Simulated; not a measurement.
# H₃S+ (singlet): one geometry, many settings at distance S1–H2 = 1.231 Å

Aim: run H₃S+ (singlet) at one geometry under a spread of methods and options, and see what each costs and gives.

Computed with an electronic-structure code, Gaussian basis. Level: the settings change from run to run.

13 further runs of the same task are left out: 12 that didn't finish, 1 set aside as unsound or not needed.

## 1. The geometry

The geometry derives from a PBE0/def2-TZVP stationary point (not a proven minimum). One bond is set to the value named and the two fragments are kept rigid.

4 atoms, charge 1, spin multiplicity 1.

Atoms are counted from 1 here; the program's logs count them from 0.

Bond lengths: S1–H2 1.231 Å, S1–H3 1.357 Å, S1–H4 1.357 Å. Angles: H2–S1–H3 94.1°, H2–S1–H4 94.1°, H3–S1–H4 94.1°.

## 2. CCSD(T)/cc-pVDZ

Input file in.yaml:

```yaml
crystal:
  periodic: [false, false, false]
  atoms:
    - {symbol: S, position_ang: [0.003422, 0.000039, -0.060504]}
    - {symbol: H, position_ang: [1.040216, 0.011063, 0.603045]}
    - {symbol: H, position_ang: [-0.585126, 0.987494, 0.660909]}
    - {symbol: H, position_ang: [-0.563945, -0.999794, 0.660829]}
basis:
  gaussian: {orbitals: cc-pVDZ}
total_charge: 1
magnetization: {spin_polarized: true, initial_magnetization: 0}
hamiltonian: {xc: {name: r2SCAN}, pseudopotentials: {relativity: scalar}}
correlation: {method: ccsd_t, electrons: outside_noble_gas, diis_vectors: 1}
accuracy: high
```

On the command line:

```bash
> dft run in.yaml --threads 1 --pin off --events-out ev --progress --plain --max-ram 2393MiB
```

Log:

```text
Functional definition: r2SCAN
  name "r2SCAN"
  cite "Furness, Kaplan, Ning, Perdew & Sun, J. Phys. Chem. Lett. 11, 8208 (2020) doi:10.1021/acs.jpclett.0c02405"
  cite "Furness, Kaplan, Ning, Perdew & Sun, J. Phys. Chem. Lett. 11, 9248 (2020) doi:10.1021/acs.jpclett.0c03077"
  parent r2scan
  parameter k0 = 0.174
  parameter k1 = 0.065
  parameter a1 = 4.9479
  exchange = r2scan_x(k0 = k0, k1 = k1, a1 = a1)
  correlation = r2scan_c
717 factors; integrals over basis functions are off by at most 3.5e-9 eV
mean field evaluation 1: about -10898.9292 eV, gradient 1.7e1 eV
mean field evaluation 2: about -10898.9242 eV, gradient 1.7e1 eV
mean field evaluation 4: about -10900.5059 eV, gradient 1.5e0 eV
mean field evaluation 8: about -10900.5198 eV, gradient 2.5e-2 eV
mean field evaluation 16: about -10900.5198 eV, gradient 6.7e-8 eV
mean field -10900.51983155 eV, -400.5867151717 hartree, gradient 7.3e-8 eV, S^2 0.000000; 0 other end points of the search recorded, 0 dependent functions left out
5 core orbitals not correlated: weight in the atoms' cores, before any rotation towards them, 1.000 or more for the frozen orbitals, at most 0.000 for the correlated occupied ones
reference -10882.31642668 eV, -399.9177523816 hartree; 4, 4 occupied and 24, 24 virtual orbitals, 717 factors
second order -4.08550923 eV of doubles, -0.10714415 eV of singles
cycle   1  -4.65158768 eV  change   -4.6e-1 eV  update   4.2e-2
cycle   2  -4.79573248 eV  change   -1.4e-1 eV  update   1.4e-2
cycle   3  -4.80547143 eV  change   -9.7e-3 eV  update   2.9e-3
cycle   4  -4.80578483 eV  change   -3.1e-4 eV  update   7.0e-4
cycle   5  -4.80513831 eV  change    6.5e-4 eV  update   2.2e-4
cycle   6  -4.80495947 eV  change    1.8e-4 eV  update   7.9e-5
cycle   7  -4.80489189 eV  change    6.8e-5 eV  update   2.7e-5
cycle   8  -4.80488364 eV  change    8.3e-6 eV  update   8.4e-6
cycle   9  -4.80487851 eV  change    5.1e-6 eV  update   3.0e-6
cycle  10  -4.80487810 eV  change    4.1e-7 eV  update   1.2e-6
cycle  11  -4.80487776 eV  change    3.4e-7 eV  update   5.4e-7
cycle  12  -4.80487780 eV  change   -4.0e-8 eV  update   2.0e-7
cycle  13  -4.80487783 eV  change   -2.9e-8 eV  update   8.0e-8
cycle  14  -4.80487787 eV  change   -4.2e-8 eV  update   3.2e-8
cycle  15  -4.80487786 eV  change    5.0e-9 eV  update   1.6e-8
cycle  16  -4.80487786 eV  change    2.4e-9 eV  update   1.2e-8
cycle  17  -4.80487790 eV  change   -4.3e-8 eV  update   6.3e-8
cycle  18  -4.80487791 eV  change   -7.3e-9 eV  update   1.8e-8
cycle  19  -4.80487791 eV  change   -2.4e-9 eV  update   4.4e-9
cycle  20  -4.80487791 eV  change  -6.1e-10 eV  update   1.4e-9
cycle  21  -4.80487791 eV  change  -5.3e-11 eV  update  3.9e-10
perturbative correction -0.10460758 eV, -0.0038442578 hartree
Total energy: -10887.22591218 eV, -400.0981726458 hartree
Relativity: scalar
```

It took 8.5 s on 1 thread of AMD EPYC, shared host.

From the report: ⟨S²⟩ of the determinant 0.000 (pure singlet: 0.00); correlation -4.9095 eV; T1 0.010; largest double amplitude 0.05. The orbitals are Kohn-Sham ones, so correlation energy and T1 don't compare with those on Hartree-Fock orbitals.

## 3. HF/cc-pVDZ

in.yaml, as its differences from that of step 2:

```diff
@@ -11,4 +11,3 @@
 magnetization: {spin_polarized: true, initial_magnetization: 0}
-hamiltonian: {xc: {name: r2SCAN}, pseudopotentials: {relativity: scalar}}
-correlation: {method: ccsd_t, electrons: outside_noble_gas, diis_vectors: 1}
-accuracy: high
+hamiltonian: {xc: hf, pseudopotentials: {relativity: none}}
+output: {orbitals: {seedname: orbitals}}
```

The command is unchanged.

Log:

```text
Functional definition: HF
  name "HF"
  cite "Fock, Z. Phys. 61, 126 (1930) doi:10.1007/BF01340294"
  parent pbe
  exchange = exact_x
  correlation = 0
320 factors; integrals over basis functions are off by at most 1.3e-3 eV
mean field evaluation 1: about -10855.4719 eV, gradient 1.1e1 eV
mean field evaluation 2: about -10855.4761 eV, gradient 1.1e1 eV
mean field evaluation 4: about -10856.3491 eV, gradient 9.5e-1 eV
mean field evaluation 8: about -10856.3610 eV, gradient 2.3e-5 eV
mean field -10856.36102308 eV, -398.9639088924 hartree, gradient 7.3e-5 eV, S^2 0.000000; 0 other end points of the search recorded, 0 dependent functions left out
reference -10856.36102308 eV, -398.9639088924 hartree; 9, 9 occupied and 24, 24 virtual orbitals, 320 factors
Total energy: -10856.36102308 eV, -398.9639088924 hartree
```

It took 0.62 s on 1 thread of AMD EPYC, shared host.

From the report: ⟨S²⟩ of the determinant 0.000 (pure singlet: 0.00).

## 4. CCSD on RHF/cc-pVTZ

Input file in.yaml:

```yaml
crystal:
  periodic: [false, false, false]
  atoms:
    - {symbol: S, position_ang: [0.003422, 0.000039, -0.060504]}
    - {symbol: H, position_ang: [1.040216, 0.011063, 0.603045]}
    - {symbol: H, position_ang: [-0.585126, 0.987494, 0.660909]}
    - {symbol: H, position_ang: [-0.563945, -0.999794, 0.660829]}
basis:
  gaussian: {orbitals: cc-pVTZ}
total_charge: 1
magnetization: {spin_polarized: false}
correlation: {method: ccsd, electrons: outside_noble_gas}
accuracy: high
```

The command is unchanged.

Log:

```text
Functional definition: HF
  name "HF"
  cite "Fock, Z. Phys. 61, 126 (1930) doi:10.1007/BF01340294"
  parent pbe
  exchange = exact_x
  correlation = 0
1297 factors; integrals over basis functions are off by at most 3.4e-9 eV
mean field evaluation 1: about -10855.9657 eV, gradient 1.6e1 eV
mean field evaluation 2: about -10855.9682 eV, gradient 1.6e1 eV
mean field evaluation 4: about -10856.9336 eV, gradient 1.7e0 eV
mean field evaluation 8: about -10856.9546 eV, gradient 3.0e-4 eV
mean field evaluation 16: about -10855.9652 eV, gradient 1.6e1 eV
mean field -10856.95457693 eV, -398.9857215939 hartree, gradient 1.1e-8 eV, S^2 0.000000; 0 other end points of the search recorded, 0 dependent functions left out
5 core orbitals not correlated: weight in the atoms' cores, before any rotation towards them, 1.000 or more for the frozen orbitals, at most 0.000 for the correlated occupied ones
reference -10856.95457693 eV, -398.9857215939 hartree; 4, 4 occupied and 67, 67 virtual orbitals, 1297 factors
second order -5.08017766 eV of doubles, -0.00000000 eV of singles
cycle   1  -5.61647230 eV  change   -5.4e-1 eV  update   4.9e-2
cycle   2  -5.80122221 eV  change   -1.8e-1 eV  update   1.6e-2
cycle   3  -5.80956445 eV  change   -8.3e-3 eV  update   3.9e-3
cycle   4  -5.80829309 eV  change    1.3e-3 eV  update   1.1e-3
cycle   5  -5.80799550 eV  change    3.0e-4 eV  update   2.9e-4
cycle   6  -5.80803039 eV  change   -3.5e-5 eV  update   8.0e-5
cycle   7  -5.80802850 eV  change    1.9e-6 eV  update   2.1e-5
cycle   8  -5.80802862 eV  change   -1.2e-7 eV  update   6.0e-6
cycle   9  -5.80802748 eV  change    1.1e-6 eV  update   1.7e-6
cycle  10  -5.80802832 eV  change   -8.4e-7 eV  update   4.5e-7
cycle  11  -5.80802844 eV  change   -1.3e-7 eV  update   1.4e-7
cycle  12  -5.80802843 eV  change    1.5e-8 eV  update   4.6e-8
cycle  13  -5.80802840 eV  change    2.4e-8 eV  update   2.4e-8
cycle  14  -5.80802841 eV  change   -1.0e-8 eV  update   1.7e-8
cycle  15  -5.80802840 eV  change    1.0e-8 eV  update   1.1e-8
cycle  16  -5.80802855 eV  change   -1.5e-7 eV  update   1.2e-7
cycle  17  -5.80802859 eV  change   -3.6e-8 eV  update   3.4e-8
cycle  18  -5.80802860 eV  change   -1.3e-8 eV  update   9.1e-9
cycle  19  -5.80802860 eV  change   5.2e-10 eV  update   2.0e-9
cycle  20  -5.80802860 eV  change   3.2e-10 eV  update  4.4e-10
Total energy: -10862.76260553 eV, -399.1991627081 hartree
```

It took 8 s on 1 thread of AMD EPYC, shared host; peak memory 0.3 GiB.

From the report: correlation -5.8080 eV; T1 0.010; largest double amplitude 0.05.

## 5. BCCD on RHF/cc-pVDZ

in.yaml, as its differences from that of step 4:

```diff
@@ -8,6 +8,6 @@
 basis:
-  gaussian: {orbitals: cc-pVTZ}
+  gaussian: {orbitals: cc-pVDZ, point_charges: [{charge: 1.00, position_ang: [5.038, -0.693, 0.402]}]}
 total_charge: 1
 magnetization: {spin_polarized: false}
-correlation: {method: ccsd, electrons: outside_noble_gas}
-accuracy: high
+correlation: {method: bccd, electrons: outside_noble_gas, diis_vectors: 2}
+scf: {lower_state_search: light}
```

Launched as before.

Log:

```text
Functional definition: HF
  name "HF"
  cite "Fock, Z. Phys. 61, 126 (1930) doi:10.1007/BF01340294"
  parent pbe
  exchange = exact_x
  correlation = 0
320 factors; integrals over basis functions are off by at most 1.3e-3 eV
mean field evaluation 1: about -10852.6413 eV, gradient 1.5e1 eV
mean field evaluation 2: about -10852.6456 eV, gradient 1.5e1 eV
mean field evaluation 4: about -10853.5239 eV, gradient 1.3e0 eV
mean field evaluation 8: about -10853.5359 eV, gradient 7.6e-4 eV
mean field -10853.53590913 eV, -398.8600878695 hartree, gradient 7.2e-6 eV, S^2 0.000000; 0 other end points of the search recorded, 0 dependent functions left out
5 core orbitals not correlated: weight in the atoms' cores, before any rotation towards them, 1.000 or more for the frozen orbitals, at most 0.000 for the correlated occupied ones
reference -10853.53590913 eV, -398.8600878695 hartree; 4, 4 occupied and 24, 24 virtual orbitals, 320 factors
second order -3.95829368 eV of doubles, -0.00000000 eV of singles
cycle   1  -4.49325054 eV  change   -5.3e-1 eV  update   4.7e-2
cycle   2  -4.65673430 eV  change   -1.6e-1 eV  update   1.6e-2
cycle   3  -4.66338712 eV  change   -6.7e-3 eV  update   3.4e-3
cycle   4  -4.66293912 eV  change    4.5e-4 eV  update   9.4e-4
cycle   5  -4.66263337 eV  change    3.1e-4 eV  update   3.1e-4
cycle   6  -4.66251839 eV  change    1.1e-4 eV  update   1.0e-4
cycle   7  -4.66242602 eV  change    9.2e-5 eV  update   3.7e-5
cycle   8  -4.66240852 eV  change    1.7e-5 eV  update   1.1e-5
cycle   9  -4.66239985 eV  change    8.7e-6 eV  update   4.8e-6
cycle  10  -4.66239778 eV  change    2.1e-6 eV  update   1.6e-6
Total energy: -10858.19830691 eV, -399.0314278277 hartree
```

Run time: 0.95 s. Hardware: 1 thread of AMD EPYC, shared host.

From the report: correlation -4.6624 eV; largest double amplitude 0.05.

## 6. HF/6-31++G**

Input file in.yaml:

```yaml
crystal:
  periodic: [false, false, false]
  atoms:
    - {symbol: S, position_ang: [0.003422, 0.000039, -0.060504]}
    - {symbol: H, position_ang: [1.040216, 0.011063, 0.603045]}
    - {symbol: H, position_ang: [-0.585126, 0.987494, 0.660909]}
    - {symbol: H, position_ang: [-0.563945, -0.999794, 0.660829]}
basis:
  gaussian: {orbitals: "6-31++G**"}
total_charge: 1
magnetization: {spin_polarized: false}
hamiltonian: {xc: hf}
output: {orbitals: {seedname: orbitals}}
```

Launched as before.

Log:

```text
Functional definition: HF
  name "HF"
  cite "Fock, Z. Phys. 61, 126 (1930) doi:10.1007/BF01340294"
  parent pbe
  exchange = exact_x
  correlation = 0
367 factors; integrals over basis functions are off by at most 1.1e-3 eV
mean field evaluation 1: about -10854.8131 eV, gradient 1.6e1 eV
mean field evaluation 2: about -10854.8187 eV, gradient 1.6e1 eV
mean field evaluation 4: about -10855.8437 eV, gradient 1.4e0 eV
mean field evaluation 8: about -10855.8562 eV, gradient 2.2e-4 eV
mean field -10855.85619885 eV, -398.9453569441 hartree, gradient 6.7e-6 eV, S^2 0.000000; 0 other end points of the search recorded, 0 dependent functions left out
reference -10855.85619885 eV, -398.9453569441 hartree; 9, 9 occupied and 32, 32 virtual orbitals, 367 factors
Total energy: -10855.85619885 eV, -398.9453569441 hartree
```

Run time: 0.65 s. Hardware: 1 thread of AMD EPYC, shared host.

(Part 1 of 2 ends here.)
